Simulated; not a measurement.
# BSiH3 (singlet): wB97M-V, B2PLYP, RKS PBE0, RPA-PBE over a scan of the distance Si1–B2, cc-pVTZ, part 2 of 3

Gaussian basis; cc-pVTZ, all electrons in the functionals, frozen cores in the correlation of double hybrids and RPA.

## Step 8: B2PLYP, 1.908 Å

The input, in.yaml:

```yaml
crystal:
  periodic: [false, false, false]
  atoms:
    - {symbol: Si, position_ang: [-0.455304, -0.003936, 0.000384]}
    - {symbol: B, position_ang: [1.452624, 0.012557, -0.001226]}
    - {symbol: H, position_ang: [-0.976754, 1.393407, 0.002878]}
    - {symbol: H, position_ang: [-0.957540, -0.710990, 1.213774]}
    - {symbol: H, position_ang: [-0.959620, -0.707433, -1.214210]}
basis:
  gaussian: {orbitals: cc-pVTZ}
magnetization: {spin_polarized: true, initial_magnetization: 0}
hamiltonian: {xc: {name: B2PLYP}}
correlation: {electrons: outside_noble_gas}
```

Run with:

```bash
dft run in.yaml --threads 1 --pin off --events-out ev --progress --plain --max-ram 2560MiB --backend cpu
```

Output, shortened:

```text
Functional definition: B2PLYP
  name "B2PLYP"
  cite "Grimme, J. Chem. Phys. 124, 034108 (2006) doi:10.1063/1.2148954"
  cite "Becke, Phys. Rev. A 38, 3098 (1988) doi:10.1103/PhysRevA.38.3098"
  cite "Lee, Yang & Parr, Phys. Rev. B 37, 785 (1988) doi:10.1103/PhysRevB.37.785"
[...]
607 factors; integrals over basis functions are off by at most 9.7e-4 eV
[...]
mean field -8592.45142058 eV, -315.7667655335 hartree, gradient 1.7e-10 eV, S^2 0.595918; 8 other end points of the search recorded, 0 dependent functions left out
6 core orbitals not correlated: weight in the atoms' cores, before any rotation towards them, 1.000 or more for the frozen orbitals, at most 0.000 for the correlated occupied ones
reference -8592.45156146 eV, -315.7667707107 hartree; 5, 5 occupied and 95, 95 virtual orbitals, 607 factors
second order -6.16239108 eV of doubles, -0.00000000 eV of singles
Total energy: -8594.11540705 eV, -315.8279159084 hartree
```

It took 52 s on 1 thread of AMD EPYC 7R13, shared host.

From the report: ⟨S²⟩ of the determinant 0.596 (pure singlet: 0.00). The determinant of B2PLYP (⟨S²⟩ 0.60) is far from a pure spin state, so its energy mixes those of several spin states; that is harmless only where they are near-degenerate.

## Step 9: B2PLYP, 2.129 Å

The input, in.yaml:

```yaml
crystal:
  periodic: [false, false, false]
  atoms:
    - {symbol: Si, position_ang: [-0.512185, -0.004428, 0.000432]}
    - {symbol: B, position_ang: [1.616305, 0.013972, -0.001364]}
    - {symbol: H, position_ang: [-1.033635, 1.392915, 0.002926]}
    - {symbol: H, position_ang: [-1.014422, -0.711482, 1.213822]}
    - {symbol: H, position_ang: [-1.016501, -0.707925, -1.214162]}
basis:
  gaussian: {orbitals: cc-pVTZ}
magnetization: {spin_polarized: true, initial_magnetization: 0}
hamiltonian: {xc: {name: B2PLYP}}
correlation: {electrons: outside_noble_gas}
```

The command is unchanged.

Output, shortened:

```text
Functional definition: B2PLYP
  name "B2PLYP"
  cite "Grimme, J. Chem. Phys. 124, 034108 (2006) doi:10.1063/1.2148954"
  cite "Becke, Phys. Rev. A 38, 3098 (1988) doi:10.1103/PhysRevA.38.3098"
  cite "Lee, Yang & Parr, Phys. Rev. B 37, 785 (1988) doi:10.1103/PhysRevB.37.785"
[...]
611 factors; integrals over basis functions are off by at most 6.6e-4 eV
[...]
mean field -8592.66108609 eV, -315.7744705991 hartree, gradient 9.8e-11 eV, S^2 0.457942; 7 other end points of the search recorded, 0 dependent functions left out
6 core orbitals not correlated: weight in the atoms' cores, before any rotation towards them, 1.000 or more for the frozen orbitals, at most 0.000 for the correlated occupied ones
reference -8592.66122938 eV, -315.7744758646 hartree; 5, 5 occupied and 95, 95 virtual orbitals, 611 factors
second order -6.22100394 eV of doubles, -0.00000000 eV of singles
Total energy: -8594.34090044 eV, -315.8362026376 hartree
```

Run time: 2 min. Hardware: 1 thread of AMD EPYC 7R13, shared host.

From the report: ⟨S²⟩ of the determinant 0.458 (pure singlet: 0.00).

## Step 10: B2PLYP, 2.366 Å

The input, in.yaml:

```yaml
crystal:
  periodic: [false, false, false]
  atoms:
    - {symbol: Si, position_ang: [-0.573415, -0.004957, 0.000484]}
    - {symbol: B, position_ang: [1.792496, 0.015495, -0.001512]}
    - {symbol: H, position_ang: [-1.094865, 1.392386, 0.002978]}
    - {symbol: H, position_ang: [-1.075651, -0.712011, 1.213874]}
    - {symbol: H, position_ang: [-1.077731, -0.708454, -1.214111]}
basis:
  gaussian: {orbitals: cc-pVTZ}
magnetization: {spin_polarized: true, initial_magnetization: 0}
hamiltonian: {xc: {name: B2PLYP}}
correlation: {electrons: outside_noble_gas}
```

The command is unchanged.

Output, shortened:

```text
Functional definition: B2PLYP
  name "B2PLYP"
  cite "Grimme, J. Chem. Phys. 124, 034108 (2006) doi:10.1063/1.2148954"
  cite "Becke, Phys. Rev. A 38, 3098 (1988) doi:10.1103/PhysRevA.38.3098"
  cite "Lee, Yang & Parr, Phys. Rev. B 37, 785 (1988) doi:10.1103/PhysRevB.37.785"
[...]
610 factors; integrals over basis functions are off by at most 7.0e-4 eV
[...]
mean field -8592.40500922 eV, -315.7650599475 hartree, gradient 2.8e-10 eV, S^2 0.328363; 7 other end points of the search recorded, 0 dependent functions left out
6 core orbitals not correlated: weight in the atoms' cores, before any rotation towards them, 1.000 or more for the frozen orbitals, at most 0.000 for the correlated occupied ones
reference -8592.40515476 eV, -315.7650652959 hartree; 5, 5 occupied and 95, 95 virtual orbitals, 610 factors
second order -6.36043000 eV of doubles, -0.00000000 eV of singles
Total energy: -8594.12247086 eV, -315.8281754985 hartree
```

Wall time 42 s (1 thread of AMD EPYC 7R13, shared host); peak memory 0.26 GiB.

From the report: ⟨S²⟩ of the determinant 0.328 (pure singlet: 0.00).

From 2.129 Å: +21.1 kJ/mol.

## Step 11: B2PLYP, 2.883 Å

The input, in.yaml:

```yaml
crystal:
  periodic: [false, false, false]
  atoms:
    - {symbol: Si, position_ang: [-0.706741, -0.006109, 0.000596]}
    - {symbol: B, position_ang: [2.176150, 0.018812, -0.001836]}
    - {symbol: H, position_ang: [-1.228191, 1.391233, 0.003090]}
    - {symbol: H, position_ang: [-1.208978, -0.713164, 1.213986]}
    - {symbol: H, position_ang: [-1.211057, -0.709607, -1.213998]}
basis:
  gaussian: {orbitals: cc-pVTZ}
magnetization: {spin_polarized: true, initial_magnetization: 0}
hamiltonian: {xc: {name: B2PLYP}}
correlation: {electrons: outside_noble_gas}
```

Launched as before.

Output, shortened:

```text
Functional definition: B2PLYP
  name "B2PLYP"
  cite "Grimme, J. Chem. Phys. 124, 034108 (2006) doi:10.1063/1.2148954"
  cite "Becke, Phys. Rev. A 38, 3098 (1988) doi:10.1103/PhysRevA.38.3098"
  cite "Lee, Yang & Parr, Phys. Rev. B 37, 785 (1988) doi:10.1103/PhysRevB.37.785"
[...]
609 factors; integrals over basis functions are off by at most 7.2e-4 eV
[...]
mean field -8591.38895777 eV, -315.7277207454 hartree, gradient 1.1e-10 eV, S^2 0.150827; 8 other end points of the search recorded, 0 dependent functions left out
6 core orbitals not correlated: weight in the atoms' cores, before any rotation towards them, 1.000 or more for the frozen orbitals, at most 0.000 for the correlated occupied ones
reference -8591.38910764 eV, -315.7277262529 hartree; 5, 5 occupied and 95, 95 virtual orbitals, 609 factors
second order -6.73921731 eV of doubles, -0.00000000 eV of singles
Total energy: -8593.20869631 eV, -315.7945949033 hartree
```

Wall time 42 s (1 thread of AMD EPYC 7R13, shared host); peak memory 0.28 GiB.

From the report: ⟨S²⟩ of the determinant 0.151 (pure singlet: 0.00).

From 2.129 Å: +109.2 kJ/mol.

## Step 12: B2PLYP, 3.870 Å

The input, in.yaml:

```yaml
crystal:
  periodic: [false, false, false]
  atoms:
    - {symbol: Si, position_ang: [-0.961273, -0.008310, 0.000811]}
    - {symbol: B, position_ang: [2.908581, 0.025143, -0.002454]}
    - {symbol: H, position_ang: [-1.482723, 1.389033, 0.003305]}
    - {symbol: H, position_ang: [-1.463509, -0.715364, 1.214201]}
    - {symbol: H, position_ang: [-1.465589, -0.711807, -1.213783]}
basis:
  gaussian: {orbitals: cc-pVTZ}
magnetization: {spin_polarized: true, initial_magnetization: 0}
hamiltonian: {xc: {name: B2PLYP}}
correlation: {electrons: outside_noble_gas}
```

Same command.

Output, shortened:

```text
Functional definition: B2PLYP
  name "B2PLYP"
  cite "Grimme, J. Chem. Phys. 124, 034108 (2006) doi:10.1063/1.2148954"
  cite "Becke, Phys. Rev. A 38, 3098 (1988) doi:10.1103/PhysRevA.38.3098"
  cite "Lee, Yang & Parr, Phys. Rev. B 37, 785 (1988) doi:10.1103/PhysRevB.37.785"
[...]
604 factors; integrals over basis functions are off by at most 7.4e-4 eV
[...]
mean field -8590.54331615 eV, -315.6966439891 hartree, gradient 3.3e-6 eV, S^2 0.878946; 9 other end points of the search recorded, 0 dependent functions left out
6 core orbitals not correlated: weight in the atoms' cores, before any rotation towards them, 1.000 or more for the frozen orbitals, at most 0.000 for the correlated occupied ones
reference -8590.54348195 eV, -315.6966500822 hartree; 5, 5 occupied and 95, 95 virtual orbitals, 604 factors
second order -5.65737439 eV of doubles, -0.00000000 eV of singles
Total energy: -8592.07097304 eV, -315.7527843442 hartree
```

Run time: 14 s. Hardware: 1 thread of AMD EPYC 7R13, shared host; peak memory 0.28 GiB.

From the report: ⟨S²⟩ of the determinant 0.879 (pure singlet: 0.00). The determinant of B2PLYP (⟨S²⟩ 0.88) is far from a pure spin state, so its energy mixes those of several spin states; that is harmless only where they are near-degenerate.

From 2.129 Å: +219.0 kJ/mol.

## Step 13: B2PLYP, 5.675 Å

The input, in.yaml:

```yaml
crystal:
  periodic: [false, false, false]
  atoms:
    - {symbol: Si, position_ang: [-1.426754, -0.012334, 0.001204]}
    - {symbol: B, position_ang: [4.248032, 0.036722, -0.003584]}
    - {symbol: H, position_ang: [-1.948204, 1.385009, 0.003698]}
    - {symbol: H, position_ang: [-1.928991, -0.719388, 1.214594]}
    - {symbol: H, position_ang: [-1.931070, -0.715831, -1.213391]}
basis:
  gaussian: {orbitals: cc-pVTZ}
magnetization: {spin_polarized: true, initial_magnetization: 0}
hamiltonian: {xc: {name: B2PLYP}}
correlation: {electrons: outside_noble_gas}
```

Same command.

Output, shortened:

```text
Functional definition: B2PLYP
  name "B2PLYP"
  cite "Grimme, J. Chem. Phys. 124, 034108 (2006) doi:10.1063/1.2148954"
  cite "Becke, Phys. Rev. A 38, 3098 (1988) doi:10.1103/PhysRevA.38.3098"
  cite "Lee, Yang & Parr, Phys. Rev. B 37, 785 (1988) doi:10.1103/PhysRevB.37.785"
[...]
604 factors; integrals over basis functions are off by at most 7.5e-4 eV
[...]
mean field -8590.43594339 eV, -315.6926981128 hartree, gradient 5.0e-10 eV, S^2 1.005859; 6 other end points of the search recorded, 0 dependent functions left out
6 core orbitals not correlated: weight in the atoms' cores, before any rotation towards them, 1.000 or more for the frozen orbitals, at most 0.000 for the correlated occupied ones
reference -8590.43612490 eV, -315.6927047835 hartree; 5, 5 occupied and 95, 95 virtual orbitals, 604 factors
second order -5.50653108 eV of doubles, -0.00000000 eV of singles
Total energy: -8591.92288830 eV, -315.7473423304 hartree
```

Run time: 18 s. Hardware: 1 thread of AMD EPYC 7R13, shared host; peak memory 0.28 GiB.

From the report: ⟨S²⟩ of the determinant 1.006 (pure singlet: 0.00). The determinant of B2PLYP (⟨S²⟩ 1.01) is far from a pure spin state, so its energy mixes those of several spin states; that is harmless only where they are near-degenerate.

From 2.129 Å: +233.3 kJ/mol.

## Step 14: RKS PBE0, 1.908 Å

The input, in.yaml:

```yaml
crystal:
  periodic: [false, false, false]
  atoms:
    - {symbol: Si, position_ang: [-0.455304, -0.003936, 0.000384]}
    - {symbol: B, position_ang: [1.452624, 0.012557, -0.001226]}
    - {symbol: H, position_ang: [-0.976754, 1.393407, 0.002878]}
    - {symbol: H, position_ang: [-0.957540, -0.710990, 1.213774]}
    - {symbol: H, position_ang: [-0.959620, -0.707433, -1.214210]}
basis:
  gaussian: {orbitals: cc-pVTZ}
hamiltonian: {xc: {name: PBE0}}
```

The command is unchanged.

Output, shortened:

```text
Functional definition: PBE0
  name "PBE0"
  cite "Adamo & Barone, J. Chem. Phys. 110, 6158 (1999) doi:10.1063/1.478522"
  cite "Perdew, Burke & Ernzerhof, Phys. Rev. Lett. 77, 3865 (1996) doi:10.1103/PhysRevLett.77.3865"
  parent pbe
[...]
676 factors; their error is unknown
[...]
mean field -8593.62021003 eV, -315.8097177537 hartree, gradient 2.9e-5 eV, S^2 0.000000; 0 other end points of the search recorded, 0 dependent functions left out
reference -8593.62023569 eV, -315.8097186967 hartree; 11, 11 occupied and 95, 95 virtual orbitals, 676 factors
Total energy: -8593.62023569 eV, -315.8097186967 hartree
```

Run time: 0.84 s. Hardware: 1 thread of AMD EPYC 7R13, shared host.

## Step 15: RKS PBE0, 2.129 Å

The input, in.yaml:

```yaml
crystal:
  periodic: [false, false, false]
  atoms:
    - {symbol: Si, position_ang: [-0.512185, -0.004428, 0.000432]}
    - {symbol: B, position_ang: [1.616305, 0.013972, -0.001364]}
    - {symbol: H, position_ang: [-1.033635, 1.392915, 0.002926]}
    - {symbol: H, position_ang: [-1.014422, -0.711482, 1.213822]}
    - {symbol: H, position_ang: [-1.016501, -0.707925, -1.214162]}
basis:
  gaussian: {orbitals: cc-pVTZ}
hamiltonian: {xc: {name: PBE0}}
```

Same command.

Output, shortened:

```text
Functional definition: PBE0
  name "PBE0"
  cite "Adamo & Barone, J. Chem. Phys. 110, 6158 (1999) doi:10.1063/1.478522"
  cite "Perdew, Burke & Ernzerhof, Phys. Rev. Lett. 77, 3865 (1996) doi:10.1103/PhysRevLett.77.3865"
  parent pbe
[...]
676 factors; their error is unknown
[...]
mean field -8593.92482109 eV, -315.8209120037 hartree, gradient 4.9e-5 eV, S^2 0.000000; 0 other end points of the search recorded, 0 dependent functions left out
reference -8593.92484732 eV, -315.8209129676 hartree; 11, 11 occupied and 95, 95 virtual orbitals, 676 factors
Total energy: -8593.92484732 eV, -315.8209129676 hartree
```

Run time: 0.96 s. Hardware: 1 thread of AMD EPYC 7R13, shared host.

## Step 16: RKS PBE0, 2.366 Å

The input, in.yaml:

```yaml
crystal:
  periodic: [false, false, false]
  atoms:
    - {symbol: Si, position_ang: [-0.573415, -0.004957, 0.000484]}
    - {symbol: B, position_ang: [1.792496, 0.015495, -0.001512]}
    - {symbol: H, position_ang: [-1.094865, 1.392386, 0.002978]}
    - {symbol: H, position_ang: [-1.075651, -0.712011, 1.213874]}
    - {symbol: H, position_ang: [-1.077731, -0.708454, -1.214111]}
basis:
  gaussian: {orbitals: cc-pVTZ}
hamiltonian: {xc: {name: PBE0}}
```

Same command.

Output, shortened:

```text
Functional definition: PBE0
  name "PBE0"
  cite "Adamo & Barone, J. Chem. Phys. 110, 6158 (1999) doi:10.1063/1.478522"
  cite "Perdew, Burke & Ernzerhof, Phys. Rev. Lett. 77, 3865 (1996) doi:10.1103/PhysRevLett.77.3865"
  parent pbe
[...]
676 factors; their error is unknown
[...]
mean field -8593.74447046 eV, -315.8142842403 hartree, gradient 9.3e-6 eV, S^2 0.000000; 0 other end points of the search recorded, 0 dependent functions left out
reference -8593.74449736 eV, -315.8142852287 hartree; 11, 11 occupied and 95, 95 virtual orbitals, 676 factors
Total energy: -8593.74449736 eV, -315.8142852287 hartree
```

Wall time 0.97 s (1 thread of AMD EPYC 7R13, shared host); peak memory 0.26 GiB.

From 2.129 Å: +17.4 kJ/mol.

(Part 2 of 3 ends here.)
